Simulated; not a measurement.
InAs:
```xyz
2
Lattice="0.0000 3.0436 3.0436 3.0436 0.0000 3.0436 3.0436 3.0436 0.0000" Properties=species:S:1:pos:R:3 pbc="T T T"
In     1.5218     1.5218     1.5218
As     0.0000     0.0000     0.0000
```

Relaxed with PBEsol. Special points in fractions of this cell's reciprocal vectors: Γ (0.000, 0.000, 0.000); X (0.500, 0.000, 0.500); U (0.625, 0.250, 0.625); K (0.375, 0.375, 0.750); L (0.500, 0.500, 0.500); W (0.500, 0.250, 0.750).

Task: List the band energies nearest the Fermi level at these points for PBEsol with spin–orbit coupling (plane waves, PAW).

Result: In eV from the Fermi level; about four levels below and three above (degenerate sets whole), none deeper than 8.9 eV; points with the same levels are listed once.

| k | below | above |
|---|---|---|
| Γ | -0.50 -0.50 -0.35 -0.35 | 0.00 0.00 0.00 0.00 |
| X | -2.40 -2.40 -2.39 -2.39 | 1.37 1.37 1.88 1.88 |
| U | -3.34 -3.33 -2.03 -2.02 | 1.92 1.92 4.03 |
| L | -1.21 -1.21 -0.96 -0.96 | 0.72 0.72 4.41 4.41 |
| W | -3.07 -3.00 -2.97 -2.87 | 3.88 4.06 4.09 |

Space group F-43m (zinc blende). The PBEsol relaxation kept the symmetry of its start; phonons on a q-mesh show no instability. The measured gap is 0.44 eV (E0, Γ; static lattice; as given in arXiv:2302.06325), which this level misses. The Fermi level of a semimetal is unsure by some 0.05 eV on such meshes.

Potentials: the earlier of the program's two PAW sets. The files were generated under PBE; for other functionals the program regenerates the frozen cores, and for LDA and PBEsol the local potential too.
